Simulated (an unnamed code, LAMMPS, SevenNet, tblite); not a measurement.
# Lattice parameter c of wurtzite ZnO: levels of theory against measurement

Reference value: 5.204 Å (measured, 4 K, zero-point motion not removed; as tabulated in arXiv:1206.3780).

```
level (code)                                 value (Å)  difference (%)
-------------------------------------------  ---------  --------------
ionic model pedone2006 (rigid ions, LAMMPS)      5.097           -2.06
GFN1-xTB (tblite)                                5.665           +8.86
SevenNet-l3i5                                    5.303           +1.90
LDA (unnamed code)                                     5.152           -1.00
PBE (unnamed code)                                     5.293           +1.71
rVV10 (unnamed code)                                   5.314           +2.11
r²SCAN (unnamed code)                                  5.211           +0.13
r²SCAN-D4 (unnamed code)                               5.195           -0.17
HSE06 (unnamed code)                                   5.222           +0.35
LC-ωPBE (unnamed code)                                 5.190           -0.27
r²SCAN0 (unnamed code)                                 5.174           -0.58
Hartree–Fock (unnamed code)                            5.234           +0.58
```

Once the reference is moved by up to 0.50 % (a margin picked here for doubts on the reference and the settings, and for temperature and zero-point motion) and values within 0.17 % count as equal, the nearest can be r²SCAN (+0.13 %), r²SCAN-D4 (-0.17 %), LC-ωPBE (-0.27 %), HSE06 (+0.35 %), r²SCAN0 (-0.58 %) or Hartree–Fock (+0.58 %). Of all the levels shown, GFN1-xTB (+8.86 %) misses by most. Within 4 %: ionic model pedone2006, SevenNet-l3i5, LDA, PBE, rVV10, r²SCAN, r²SCAN-D4, HSE06, LC-ωPBE, r²SCAN0, Hartree–Fock.

The measured value isn't corrected to a static lattice, so vibrations enter the comparison.  GFN1-xTB: the cell moved over 20 % in volume from its start, and the run ends with almost no band gap (0.01 eV), though ZnO is a wide-gap semiconductor, so its value belongs to a wrong electronic state. GFN1-xTB: the method was fitted mainly to molecules. GFN1-xTB: the run uses a supercell at the zone centre in place of a k mesh. Cutoffs and k meshes differ between the levels. The unnamed code's density-functional and Hartree–Fock values are scalar-relativistic unless marked +SOC, with PAW data made under PBE.

Empirical potentials (ionic model pedone2006) are fitted to chosen data: where that held the value shown, agreement is built in, and what lay outside the fit can be far off. Machine-learned potentials (SevenNet-l3i5) are trained on DFT data: a solid inside that data is no test of them.

Differences are worked out from the printed values.

The unnamed code is an electronic-structure program.
